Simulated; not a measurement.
# AlF− (doublet): inputs that go wrong

3 inputs are run for AlF− (doublet) as typed; the log has to tell whether the result can be used and what must change.

Computed with an electronic-structure code, Gaussian basis. Level: the settings change from run to run.

24 further runs of the same task are left out: 9 for a known fault of the program, 5 that didn't finish, 10 set aside as unsound or not needed.

## 1. The system

The geometry is a PBE0/def2-TZVPD stationary point (not a proven minimum) of the parent state, kept for this charge and spin.

2 atoms, charge -1, spin multiplicity 2.

Atoms are counted from 1 here; the program's logs count them from 0.

Bond lengths: Al1–F2 1.719 Å.

## 2. Try 1

in.yaml

```yaml
crystal:
  periodic: [false, false, false]
  atoms:
    - {symbol: Al, position_ang: [0.000000, 0.000000, 0.000000]}
    - {symbol: F, position_ang: [0.000000, 0.000000, 1.719000]}
basis:
  gaussian: {orbitals: "6-31G*"}
total_charge: -1
magnetization: {spin_polarized: false, initial_magnetization: 1}
correlation: {method: sc_nevpt2, electrons: valence}
```

Started as:

```bash
$ dft run in.yaml --threads 1 --pin off --events-out ev --progress --plain --max-ram 2393MiB
```

What it wrote:

```text
Error: this correlation method needs an active space: name one as the reference
```

It took 0.03 s on 1 thread of Arm Neoverse V2, shared host.

**Diagnosis.** The run was refused. This method needs an active space and has none. To mend it, add an active_space block.

## 3. Try 2

in.yaml

```yaml
crystal:
  periodic: [false, false, false]
  atoms:
    - {symbol: Al, position_ang: [0.000000, 0.000000, 0.000000]}
    - {symbol: F, position_ang: [0.000000, 0.000000, 1.719000]}
basis:
  gaussian: {orbitals: def2-TZVPP}
total_charge: -1
magnetization: {spin_polarized: false, initial_magnetization: 1}
correlation: {method: ccsdtq, electrons: all}
```

Same command.

What it wrote:

```text
Functional definition: HF
  name "HF"
  cite "Fock, Z. Phys. 61, 126 (1930) doi:10.1007/BF01340294"
  parent pbe
  exchange = exact_x
  correlation = 0
816 factors; integrals over basis functions are off by at most 2.2e-7 eV
mean field evaluation 1: about -9289.4790 eV, gradient 2.9e1 eV
mean field evaluation 2: about -9289.4929 eV, gradient 2.9e1 eV
mean field evaluation 4: about -9291.0364 eV, gradient 1.7e0 eV
mean field evaluation 8: about -9291.0497 eV, gradient 8.6e-2 eV
mean field evaluation 16: about -9290.4052 eV, gradient 2.3e1 eV
mean field evaluation 32: about -9291.0243 eV, gradient 5.4e-1 eV
mean field evaluation 64: about -9289.0589 eV, gradient 8.7e-4 eV
mean field evaluation 96: about -9286.9787 eV, gradient 6.0e-3 eV
mean field evaluation 128: about -9289.0589 eV, gradient 8.7e-4 eV
mean field -9291.04980194 eV, -341.4397825215 hartree, gradient 3.9e-6 eV, S^2 0.750000; 5 other end points of the search recorded, 0 dependent functions left out
mean field evaluation 160: about -9289.1819 eV, gradient 7.1e0 eV
determinant -9291.04980194 eV, -341.4397825215 hartree, with singles and doubles -9304.74438397 eV, -341.9430491287 hartree
determinant -9289.05887666 eV, -341.3666173670 hartree, with singles and doubles -9302.96771651 eV, -341.8777578038 hartree
reference -9291.04980194 eV, -341.4397825215 hartree; 12, 11 occupied and 61, 62 virtual orbitals, 816 factors
Error: with its amplitudes the run needs 474.43 GiB of memory by its plan, which may be too low or too high, and 2.33 GiB are given
refused for memory
```

Wall time 6.5 s (1 thread of Arm Neoverse V2, shared host).

**Diagnosis.** The run was refused for memory. The method is too large for the memory allowed. To mend it, freeze cores, shrink the basis or take a lower level.

## 4. Try 3

in.yaml

```yaml
crystal:
  periodic: [false, false, false]
  atoms:
    - {symbol: Al, position_ang: [0.000000, 0.000000, 0.000000]}
    - {symbol: F, position_ang: [0.000000, 0.000000, 0.909695]}
basis:
  gaussian: {orbitals: def2-mTZVP}
total_charge: -1
magnetization: {spin_polarized: false, initial_magnetization: 1}
correlation: {method: ccsd_t, electrons: all}
output: {forces: true}
```

The command is unchanged.

What it wrote, shortened:

```text
Functional definition: HF
  name "HF"
  cite "Fock, Z. Phys. 61, 126 (1930) doi:10.1007/BF01340294"
  parent pbe
[...]
343 factors; integrals over basis functions are off by at most 1.2e-3 eV
[...]
mean field -9242.22561399 eV, -339.6455267086 hartree, gradient 2.6e-6 eV, S^2 0.750000; 4 other end points of the search recorded, 0 dependent functions left out
[...]
determinant -9242.22561399 eV, -339.6455267086 hartree, with singles and doubles -9250.89593266 eV, -339.9641550429 hartree
determinant -9240.92194426 eV, -339.5976177298 hartree, with singles and doubles -9249.72327387 eV, -339.9210606271 hartree
reference -9242.22561399 eV, -339.6455267086 hartree; 12, 11 occupied and 29, 30 virtual orbitals, 343 factors
second order -8.30224133 eV of doubles, -0.01487148 eV of singles
cycle   1  -8.67090602 eV  change   -5.9e-4 eV  update   5.6e-4
[...]
cycle   9  -8.67110694 eV  change    3.1e-7 eV  update   2.5e-7
perturbative correction -0.17294600 eV, -0.0063556482 hartree
[...]
Total energy: -9251.06966693 eV, -339.9705396595 hartree
Atom 0 at     0.000000     0.000000     0.000000 Å, force    -0.000000     0.000000  -272.066773 eV/Å
Atom 1 at     0.000000     0.000000     0.909695 Å, force    -0.000000    -0.000000   272.066773 eV/Å
Dipole moment:     0.000000    -0.000000     0.664171 e Å
```

Wall time 8 s (1 thread of Arm Neoverse V2, shared host).

What is wrong: The run converged, which proves nothing about the input. The coordinates are scaled by the bohr-ångström factor. The shortest distance is 0.91 Å, against 1.72 Å in the geometry of step 1. Its energy belongs to another geometry. Cure: restore the coordinates in ångström.

## 5. Summary

```tsv
try	level	ended	cause	time
1	'sc_nevpt2'/6-31G*	refused	this method needs an active space and has none	0.03 s
2	CCSDTQ on ROHF/def2-TZVPP	out of memory	the method is too large for the memory allowed	6.5 s
3	CCSD(T) on ROHF/def2-mTZVP	converged	the coordinates are scaled by the bohr-ångström factor	8 s
```

1 refused, 1 out of memory, 1 converged. The input that converges on a wrong geometry or spin is the dangerous one: no error points at it, so geometry and ⟨S²⟩ have to be checked.
